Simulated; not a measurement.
# C₃H₄ClF: single points with varied inputs

Aim: run C₃H₄ClF under a spread of inputs, and see what each costs and gives.

Program: an electronic-structure code, Gaussian basis. Level of theory: the settings change from run to run. These are calculated values, not measurements.

### 1 The molecule

The structure was relaxed beforehand with PBE0-D4 in a triple-zeta def2 set.

SMILES `C=C(F)CCl`, 9 atoms, charge 0, spin multiplicity 1.

Atoms are counted from 1 here; the program's logs count them from 0.

Bond lengths: C1–C2 1.321 Å, C1–H6 1.082 Å, C1–H7 1.080 Å, C2–F3 1.339 Å, C2–C4 1.479 Å, C4–Cl5 1.788 Å, C4–H8 1.087 Å, C4–H9 1.090 Å. Angles: C2–C1–H6 121.0°, C2–C1–H7 119.9°, H6–C1–H7 119.1°, C1–C2–F3 120.6°, C1–C2–C4 126.6°, F3–C2–C4 112.8°, C2–C4–Cl5 111.6°, C2–C4–H8 110.4°, C2–C4–H9 110.7°, Cl5–C4–H8 107.7°, Cl5–C4–H9 106.5°, H8–C4–H9 109.8°.

### 2 r2SCANh/def2-SVP

This run has atoms shaken by 0.15 Å, density fitting with def2-universal-jkfit, D3(BJ) with three-body dispersion, the search for lower states set to off.

File in.yaml:

```yaml
crystal:
  periodic: [false, false, false]
  atoms:
    - {symbol: C, position_ang: [-0.377774, 0.808520, 0.726053]}
    - {symbol: C, position_ang: [0.251767, 0.355333, 0.553219]}
    - {symbol: F, position_ang: [1.642017, 0.705988, 0.295707]}
    - {symbol: C, position_ang: [-0.172423, -0.721099, -0.687481]}
    - {symbol: Cl, position_ang: [0.286840, -0.017801, -2.342279]}
    - {symbol: H, position_ang: [-0.019905, 1.534380, 1.935258]}
    - {symbol: H, position_ang: [-1.314024, 0.618375, 1.353108]}
    - {symbol: H, position_ang: [-1.305632, -0.897228, -0.416985]}
    - {symbol: H, position_ang: [0.868950, -1.737813, -1.004024]}
basis:
  gaussian: {orbitals: def2-SVP, fitting: {mean_field: def2-universal-jkfit}}
hamiltonian: {xc: {name: r2SCANh}, dispersion: d3bjatm}
scf: {lower_state_search: off}
output: {forces: true}
```

The run is started by

```sh
> dft run in.yaml --threads 2 --pin off --events-out ev --progress --plain --max-ram 4352MiB
```

Log, shortened:

```text
Functional definition: r2SCANh
  name "r2SCANh"
  cite "Bursch, Neugebauer, Ehlert & Grimme, J. Chem. Phys. 156, 134105 (2022) doi:10.1063/5.0086040"
  cite "Furness, Kaplan, Ning, Perdew & Sun, J. Phys. Chem. Lett. 11, 8208 (2020) doi:10.1021/acs.jpclett.0c02405"
  cite "Furness, Kaplan, Ning, Perdew & Sun, J. Phys. Chem. Lett. 11, 9248 (2020) doi:10.1021/acs.jpclett.0c03077"
  parent r2scan
[...]
502 factors; integrals over basis functions are off by at most 3.9e-1 eV
[...]
mean field -18368.05360305 eV, -675.0135195983 hartree, gradient 3.5e-6 eV, S^2 0.000000; 0 other end points of the search recorded, 0 dependent functions left out
[...]
reference -18368.05361022 eV, -675.0135198618 hartree; 24, 24 occupied and 70, 70 virtual orbitals, 502 factors
Total energy: -18368.11048945 eV, -675.0156101347 hartree
Atom 0 at    -0.377774     0.808520     0.726053 Å, force  -140.703083    99.800024    51.391755 eV/Å
Atom 1 at     0.251767     0.355333     0.553219 Å, force   140.605913   -98.518952   -47.986106 eV/Å
Atom 2 at     1.642017     0.705988     0.295707 Å, force    -0.842470    -1.364711     1.084050 eV/Å
Atom 3 at    -0.172423    -0.721099    -0.687481 Å, force     4.067156    -2.997217    -0.619358 eV/Å
Atom 4 at     0.286840    -0.017801    -2.342279 Å, force    -1.279239     0.470896     0.973788 eV/Å
Atom 5 at    -0.019905     1.534380     1.935258 Å, force    -0.328652    -0.194947    -2.732988 eV/Å
Atom 6 at    -1.314024     0.618375     1.353108 Å, force     0.200208     0.899394    -2.862337 eV/Å
Atom 7 at    -1.305632    -0.897228    -0.416985 Å, force     2.101838    -0.316261    -1.396082 eV/Å
Atom 8 at     0.868950    -1.737813    -1.004024 Å, force    -3.821673     2.221774     2.147277 eV/Å
Dipole moment:    -0.524792    -0.202301     0.472436 e Å
Checks for a lower state left out: stability, starts, cluster_reference, orbital_swaps, neighbouring_geometries, increment
```

It took 3.5 s on 2 threads of Intel Xeon at 2.50GHz, shared host.

Largest force 179.996 eV/Å, dipole 3.53 D.

### 3 rPW86-PBE/ANO-RCC-VTZP

Set apart from the defaults: D3(BJ) with three-body dispersion, high accuracy.

File in.yaml:

```yaml
crystal:
  periodic: [false, false, false]
  atoms:
    - {symbol: C, position_ang: [-0.450103, 0.751385, 1.134214]}
    - {symbol: C, position_ang: [0.386609, 0.232747, 0.253661]}
    - {symbol: F, position_ang: [1.682101, 0.569225, 0.264744]}
    - {symbol: C, position_ang: [0.059844, -0.757673, -0.795219]}
    - {symbol: Cl, position_ang: [0.248055, -0.068913, -2.434285]}
    - {symbol: H, position_ang: [-0.106410, 1.452190, 1.883010]}
    - {symbol: H, position_ang: [-1.495493, 0.479356, 1.109970]}
    - {symbol: H, position_ang: [-0.969764, -1.091384, -0.693365]}
    - {symbol: H, position_ang: [0.733462, -1.613132, -0.739829]}
basis:
  gaussian: {orbitals: ANO-RCC-VTZP}
hamiltonian: {xc: {name: rPW86-PBE}, dispersion: d3bjatm}
accuracy: high
```

The command is unchanged.

Log:

```text
Functional definition: rPW86-PBE
  name "rPW86-PBE"
  cite "Murray, Lee & Langreth, J. Chem. Theory Comput. 5, 2754 (2009) doi:10.1021/ct900365q"
  cite "Perdew, Burke & Ernzerhof, Phys. Rev. Lett. 77, 3865 (1996) doi:10.1103/PhysRevLett.77.3865"
  parent pbe
  exchange = rpw86_x
  correlation = pbe_c
4002 factors; integrals over basis functions are off by at most 3.7e-9 eV
mean field evaluation 1: about -18471.5288 eV, gradient 7.1e1 eV
mean field evaluation 2: about -18455.2845 eV, gradient 9.8e1 eV
mean field evaluation 4: about -18482.7186 eV, gradient 1.2e1 eV
mean field evaluation 8: about -18482.9842 eV, gradient 4.2e-1 eV
mean field evaluation 16: about -18482.9846 eV, gradient 2.5e-5 eV
mean field -18482.98462249 eV, -679.2371566597 hartree, gradient 5.1e-8 eV, S^2 0.000000; 0 other end points of the search recorded, 0 dependent functions left out
reference -18482.98464118 eV, -679.2371573466 hartree; 24, 24 occupied and 186, 186 virtual orbitals, 4002 factors
Total energy: -18483.16753721 eV, -679.2438786515 hartree
Relativity: scalar
```

Wall time 4.1 min (2 threads of Intel Xeon at 2.50GHz, shared host); peak memory 1.4 GiB.

### 4 CAM-B3LYP/def2-TZVPP

This run has a grid of angular degree 11, a point charge of 1.00 e beside it, D3(BJ) dispersion, relativity set to none, the search for lower states set to off.

Changes to in.yaml since step 3:

```diff
@@ -13,4 +13,4 @@
 basis:
-  gaussian: {orbitals: ANO-RCC-VTZP}
-hamiltonian: {xc: {name: rPW86-PBE}, dispersion: d3bjatm}
-accuracy: high
+  gaussian: {orbitals: def2-TZVPP, final_grid: {core_spheres: 5, valence_spheres: 4, degree: 11}, point_charges: [{charge: 1.00, position_ang: [6.412, -0.555, 0.105]}]}
+hamiltonian: {xc: {name: CAM-B3LYP}, dispersion: d3bj, pseudopotentials: {relativity: none}}
+scf: {lower_state_search: off}
```

The command is unchanged.

Log, shortened:

```text
Functional definition: CAM-B3LYP
  name "CAM-B3LYP"
  cite "Yanai, Tew & Handy, Chem. Phys. Lett. 393, 51 (2004) doi:10.1016/j.cplett.2004.06.011"
  cite "Iikura, Tsuneda, Yanai & Hirao, J. Chem. Phys. 115, 3540 (2001) doi:10.1063/1.1383587"
  cite "Becke, Phys. Rev. A 38, 3098 (1988) doi:10.1103/PhysRevA.38.3098"
  cite "Lee, Yang & Parr, Phys. Rev. B 37, 785 (1988) doi:10.1103/PhysRevB.37.785"
  cite "Vosko, Wilk & Nusair, Can. J. Phys. 58, 1200 (1980) doi:10.1139/p80-159"
[...]
  # Exact exchange under (alpha + beta erf(omega r))/r, Becke's under what is left of 1/r.
[...]
1245 factors; their error is unknown
272 factors; integrals over basis functions are off by at most 1.1e-5 eV
[...]
mean field -18416.02298387 eV, -676.7763618286 hartree, gradient 1.9e-6 eV, S^2 0.000000; 0 other end points of the search recorded, 0 dependent functions left out
reference -18416.02308116 eV, -676.7763654040 hartree; 24, 24 occupied and 198, 198 virtual orbitals, 1245 factors
Total energy: -18416.16159674 eV, -676.7814557576 hartree
Checks for a lower state left out: stability, starts, cluster_reference, orbital_swaps, neighbouring_geometries, increment
```

It took 6.5 s on 2 threads of Intel Xeon at 2.50GHz, shared host.

### 5 r2SCAN0/cc-pVTZ-DK

Set apart from the defaults: D3(BJ) with three-body dispersion.

Changes to in.yaml since step 4:

```diff
@@ -13,4 +13,3 @@
 basis:
-  gaussian: {orbitals: def2-TZVPP, final_grid: {core_spheres: 5, valence_spheres: 4, degree: 11}, point_charges: [{charge: 1.00, position_ang: [6.412, -0.555, 0.105]}]}
-hamiltonian: {xc: {name: CAM-B3LYP}, dispersion: d3bj, pseudopotentials: {relativity: none}}
-scf: {lower_state_search: off}
+  gaussian: {orbitals: cc-pVTZ-DK}
+hamiltonian: {xc: {name: r2SCAN0}, dispersion: d3bjatm}
```

The command is unchanged.

Log, shortened:

```text
Functional definition: r2SCAN0
  name "r2SCAN0"
  cite "Bursch, Neugebauer, Ehlert & Grimme, J. Chem. Phys. 156, 134105 (2022) doi:10.1063/5.0086040"
  cite "Furness, Kaplan, Ning, Perdew & Sun, J. Phys. Chem. Lett. 11, 8208 (2020) doi:10.1021/acs.jpclett.0c02405"
  cite "Furness, Kaplan, Ning, Perdew & Sun, J. Phys. Chem. Lett. 11, 9248 (2020) doi:10.1021/acs.jpclett.0c03077"
  parent r2scan
[...]
1214 factors; their error is unknown
[...]
mean field -18455.23692758 eV, -678.2174476798 hartree, gradient 7.0e-5 eV, S^2 0.000000; 0 other end points of the search recorded, 0 dependent functions left out
reference -18455.23693506 eV, -678.2174479545 hartree; 24, 24 occupied and 186, 186 virtual orbitals, 1214 factors
Total energy: -18455.29358696 eV, -678.2195298736 hartree
Relativity: scalar
```

Wall time 9.5 s (2 threads of Intel Xeon at 2.50GHz, shared host).

### 6 B3LYP5/cc-pVTZ

This run has finite nuclei, the search for lower states set to light.

Changes to in.yaml since step 5:

```diff
@@ -13,3 +13,4 @@
 basis:
-  gaussian: {orbitals: cc-pVTZ-DK}
-hamiltonian: {xc: {name: r2SCAN0}, dispersion: d3bjatm}
+  gaussian: {orbitals: cc-pVTZ, nuclear_model: gaussian}
+hamiltonian: {xc: {name: B3LYP5}}
+scf: {lower_state_search: light}
```

The command is unchanged.

Log, shortened:

```text
Functional definition: B3LYP5
  name "B3LYP5"
  cite "Stephens, Devlin, Chabalowski & Frisch, J. Phys. Chem. 98, 11623 (1994) doi:10.1021/j100096a001"
  cite "Becke, Phys. Rev. A 38, 3098 (1988) doi:10.1103/PhysRevA.38.3098"
  cite "Lee, Yang & Parr, Phys. Rev. B 37, 785 (1988) doi:10.1103/PhysRevB.37.785"
  cite "Vosko, Wilk & Nusair, Can. J. Phys. 58, 1200 (1980) doi:10.1139/p80-159"
[...]
1166 factors; their error is unknown
[...]
mean field -18413.42382159 eV, -676.6808443765 hartree, gradient 4.2e-5 eV, S^2 0.000000; 0 other end points of the search recorded, 0 dependent functions left out
reference -18413.42405508 eV, -676.6808529572 hartree; 24, 24 occupied and 186, 186 virtual orbitals, 1166 factors
Total energy: -18413.42405508 eV, -676.6808529572 hartree
```

Run time: 6.5 s. Hardware: 2 threads of Intel Xeon at 2.50GHz, shared host.

### 7 PBEsol/def2-SVPD

This run has D3(BJ) dispersion.

Changes to in.yaml since step 6:

```diff
@@ -13,4 +13,3 @@
 basis:
-  gaussian: {orbitals: cc-pVTZ, nuclear_model: gaussian}
-hamiltonian: {xc: {name: B3LYP5}}
-scf: {lower_state_search: light}
+  gaussian: {orbitals: def2-SVPD}
+hamiltonian: {xc: {name: PBEsol}, dispersion: d3bj}
```

Same command.

Log:

```text
Functional definition: PBEsol
  name "PBEsol"
  cite "Perdew et al., Phys. Rev. Lett. 100, 136406 (2008) doi:10.1103/PhysRevLett.100.136406"
  cite "Perdew, Burke & Ernzerhof, Phys. Rev. Lett. 77, 3865 (1996) doi:10.1103/PhysRevLett.77.3865"
  parent pbesol
  exchange = pbesol_x
  correlation = pbesol_c
1224 factors; their error is unknown
mean field evaluation 1: about -18347.6850 eV, gradient 5.5e1 eV
mean field evaluation 2: about -18337.8221 eV, gradient 7.7e1 eV
mean field evaluation 4: about -18355.1317 eV, gradient 8.0e0 eV
mean field evaluation 8: about -18355.2662 eV, gradient 2.6e-1 eV
mean field evaluation 16: about -18355.2015 eV, gradient 2.3e-4 eV
mean field -18355.20150902 eV, -674.5412138539 hartree, gradient 6.4e-5 eV, S^2 0.000000; 0 other end points of the search recorded, 0 dependent functions left out
reference -18355.20155713 eV, -674.5412156219 hartree; 24, 24 occupied and 118, 118 virtual orbitals, 1224 factors
Total energy: -18355.26959823 eV, -674.5437160865 hartree
```

It took 3.5 s on 2 threads of Intel Xeon at 2.50GHz, shared host.

### 8 B97/cc-pVTZ-DK

Set apart from the defaults: multiplicity 3, a grid of angular degree 47.

Changes to in.yaml since step 7:

```diff
@@ -13,3 +13,4 @@
 basis:
-  gaussian: {orbitals: def2-SVPD}
-hamiltonian: {xc: {name: PBEsol}, dispersion: d3bj}
+  gaussian: {orbitals: cc-pVTZ-DK, final_grid: {core_spheres: 20, valence_spheres: 16, degree: 47}}
+magnetization: {spin_polarized: true, initial_magnetization: 2}
+hamiltonian: {xc: {name: B97}}
```

Same command.

Log, shortened:

```text
Functional definition: B97
  name "B97"
  cite "Becke, J. Chem. Phys. 107, 8554 (1997) doi:10.1063/1.475007"
[...]
      + integral(e_c_pw_opposite_spin*poly(b97_u_opposite, cos0, cos1, cos2))
1171 factors; their error is unknown
[...]
mean field -18451.99235583 eV, -678.0982118670 hartree, gradient 4.9e-5 eV, S^2 2.007144; 0 other end points of the search recorded, 0 dependent functions left out
reference -18451.99237885 eV, -678.0982127132 hartree; 25, 23 occupied and 185, 187 virtual orbitals, 1171 factors
Total energy: -18451.99237885 eV, -678.0982127132 hartree
Relativity: scalar
```

It took 23 s on 2 threads of Intel Xeon at 2.50GHz, shared host; peak memory 0.69 GiB.

⟨S²⟩ 2.007.

### 9 wB97X-V/aug-cc-pVDZ

This run has atoms shaken by 0.15 Å.

File in.yaml:

```yaml
crystal:
  periodic: [false, false, false]
  atoms:
    - {symbol: C, position_ang: [-0.653321, 0.858351, 1.211659]}
    - {symbol: C, position_ang: [0.409170, 0.192540, 0.469449]}
    - {symbol: F, position_ang: [1.633466, 0.582981, 0.115857]}
    - {symbol: C, position_ang: [-0.065839, -0.752542, -0.592230]}
    - {symbol: Cl, position_ang: [0.370607, 0.064227, -2.440685]}
    - {symbol: H, position_ang: [0.039285, 1.561564, 1.885260]}
    - {symbol: H, position_ang: [-1.784425, 0.380672, 1.353992]}
    - {symbol: H, position_ang: [-1.160698, -0.787680, -0.806187]}
    - {symbol: H, position_ang: [0.398831, -1.596531, -0.780765]}
basis:
  gaussian: {orbitals: aug-cc-pVDZ}
hamiltonian: {xc: {name: wB97X-V}}
output: {forces: true}
```

Same command.

Log, shortened:

```text
Functional definition: wB97X-V
  name "wB97X-V"
  cite "Mardirossian & Head-Gordon, Phys. Chem. Chem. Phys. 16, 9904 (2014) doi:10.1039/C3CP54374A"
  cite "Becke, J. Chem. Phys. 107, 8554 (1997) doi:10.1063/1.475007"
  cite "Vydrov & Van Voorhis, J. Chem. Phys. 133, 244103 (2010) doi:10.1063/1.3521275"
[...]
      + integral(e_c_pw_opposite_spin*poly(b97_u_opposite, cos0, cos1)) + vv10(b, c)
1527 factors; integrals over basis functions are off by at most 6.6e-4 eV
621 factors; integrals over basis functions are off by at most 9.3e-6 eV
[...]
mean field -18409.63320623 eV, -676.5415418314 hartree, gradient 1.9e-5 eV, S^2 0.000000; 0 other end points of the search recorded, 0 dependent functions left out
[...]
reference -18409.63320252 eV, -676.5415416951 hartree; 24, 24 occupied and 131, 131 virtual orbitals, 1527 factors
Total energy: -18409.63320252 eV, -676.5415416951 hartree
Atom 0 at    -0.653321     0.858351     1.211659 Å, force     4.925546    -1.632147     0.208850 eV/Å
Atom 1 at     0.409170     0.192540     0.469449 Å, force    -6.216957     0.611351    -1.308096 eV/Å
Atom 2 at     1.633466     0.582981     0.115857 Å, force     0.446721     0.744507     1.783239 eV/Å
Atom 3 at    -0.065839    -0.752542    -0.592230 Å, force    -2.779821     5.055080    -2.067915 eV/Å
Atom 4 at     0.370607     0.064227    -2.440685 Å, force    -0.377602    -0.651526     1.908876 eV/Å
Atom 5 at     0.039285     1.561564     1.885260 Å, force    -2.841098    -0.719475    -0.621005 eV/Å
Atom 6 at    -1.784425     0.380672     1.353992 Å, force     3.490041     1.545166    -0.336718 eV/Å
Atom 7 at    -1.160698    -0.787680    -0.806187 Å, force     0.710293    -0.176086     0.917874 eV/Å
Atom 8 at     0.398831    -1.596531    -0.780765 Å, force     2.642877    -4.776869    -0.485104 eV/Å
Dipole moment:    -0.376896    -0.248266     0.628356 e Å
```

Wall time 24 s (2 threads of Intel Xeon at 2.50GHz, shared host); peak memory 0.58 GiB.

Largest force 6.382 eV/Å, dipole 3.72 D.

### 10 r2SCANh/def2-TZVPP

Options: atoms shaken by 0.08 Å.

File in.yaml:

```yaml
crystal:
  periodic: [false, false, false]
  atoms:
    - {symbol: C, position_ang: [-0.455139, 0.655244, 1.233336]}
    - {symbol: C, position_ang: [0.448311, 0.262569, 0.274967]}
    - {symbol: F, position_ang: [1.677739, 0.591134, 0.375669]}
    - {symbol: C, position_ang: [0.306650, -0.891314, -0.808536]}
    - {symbol: Cl, position_ang: [0.254433, -0.027549, -2.576662]}
    - {symbol: H, position_ang: [-0.115828, 1.552838, 2.019274]}
    - {symbol: H, position_ang: [-1.397583, 0.493711, 1.031711]}
    - {symbol: H, position_ang: [-0.965358, -1.055134, -0.653935]}
    - {symbol: H, position_ang: [0.813553, -1.501547, -0.802355]}
basis:
  gaussian: {orbitals: def2-TZVPP}
hamiltonian: {xc: {name: r2SCANh}}
output: {forces: true}
```

Same command.

Log, shortened:

```text
Functional definition: r2SCANh
  name "r2SCANh"
  cite "Bursch, Neugebauer, Ehlert & Grimme, J. Chem. Phys. 156, 134105 (2022) doi:10.1063/5.0086040"
  cite "Furness, Kaplan, Ning, Perdew & Sun, J. Phys. Chem. Lett. 11, 8208 (2020) doi:10.1021/acs.jpclett.0c02405"
  cite "Furness, Kaplan, Ning, Perdew & Sun, J. Phys. Chem. Lett. 11, 9248 (2020) doi:10.1021/acs.jpclett.0c03077"
  parent r2scan
[...]
1226 factors; their error is unknown
[...]
mean field -18408.87724880 eV, -676.5137609081 hartree, gradient 5.3e-5 eV, S^2 0.000000; 0 other end points of the search recorded, 0 dependent functions left out
[...]
reference -18408.87725797 eV, -676.5137612451 hartree; 24, 24 occupied and 198, 198 virtual orbitals, 1226 factors
Total energy: -18408.87725797 eV, -676.5137612451 hartree
Atom 0 at    -0.455139     0.655244     1.233336 Å, force     6.740457     3.077686     0.292190 eV/Å
Atom 1 at     0.448311     0.262569     0.274967 Å, force    -2.279068    -2.572554     0.461404 eV/Å
Atom 2 at     1.677739     0.591134     0.375669 Å, force     2.859708     1.210279     0.245558 eV/Å
Atom 3 at     0.306650    -0.891314    -0.808536 Å, force   -22.288336    23.239784     0.534728 eV/Å
Atom 4 at     0.254433    -0.027549    -2.576662 Å, force     0.512511    -1.093526     1.848174 eV/Å
Atom 5 at    -0.115828     1.552838     2.019274 Å, force    -0.999041    -2.822407    -2.285598 eV/Å
Atom 6 at    -1.397583     0.493711     1.031711 Å, force    -4.878112    -0.981461    -0.418564 eV/Å
Atom 7 at    -0.965358    -1.055134    -0.653935 Å, force     4.131723    -0.568178    -0.726665 eV/Å
Atom 8 at     0.813553    -1.501547    -0.802355 Å, force    16.200158   -19.489624     0.048775 eV/Å
Dipole moment:    -0.182538    -0.183982     0.368894 e Å
```

Run time: 16 s. Hardware: 2 threads of Intel Xeon at 2.50GHz, shared host; peak memory 0.57 GiB.

Largest force 32.205 eV/Å, dipole 2.17 D.

### 11 All runs side by side

| level | charge | multiplicity | geometry | functions | energy (eV) | time |
| --- | --- | --- | --- | --- | --- | --- |
| r2SCANh/def2-SVP | 0 | 1 | shaken | 94 | -18368.110 | 3.5 s |
| rPW86-PBE/ANO-RCC-VTZP | 0 | 1 | relaxed | 210 | -18483.168 | 4.1 min |
| CAM-B3LYP/def2-TZVPP | 0 | 1 | relaxed, point charge | 222 | -18416.162 | 6.5 s |
| r2SCAN0/cc-pVTZ-DK | 0 | 1 | relaxed | 210 | -18455.294 | 9.5 s |
| B3LYP5/cc-pVTZ | 0 | 1 | relaxed | 210 | -18413.424 | 6.5 s |
| PBEsol/def2-SVPD | 0 | 1 | relaxed | 142 | -18355.270 | 3.5 s |
| B97/cc-pVTZ-DK | 0 | 3 | relaxed | 210 | -18451.992 | 23 s |
| wB97X-V/aug-cc-pVDZ | 0 | 1 | shaken | 155 | -18409.633 | 24 s |
| r2SCANh/def2-TZVPP | 0 | 1 | shaken | 222 | -18408.877 | 16 s |

### 12 Outcome

| quantity | value |
| --- | --- |
| runs | 9 |
| quickest | PBEsol/def2-SVPD, 3.5 s |
| slowest | rPW86-PBE/ANO-RCC-VTZP, 4.1 min |
| spread of total energies, same state and geometry | 127.9 eV |

What this shows: Run time spans a factor of 70, from PBEsol/def2-SVPD to rPW86-PBE/ANO-RCC-VTZP. The jobs differ in tasks and options as well as level. The totals spread over 128 eV; they can't be compared across methods or bases. Some of these runs are scalar-relativistic and others not, which shifts the totals of all-electron atoms past neon by eV; core potentials, where a basis has them, take the core out of the total altogether.
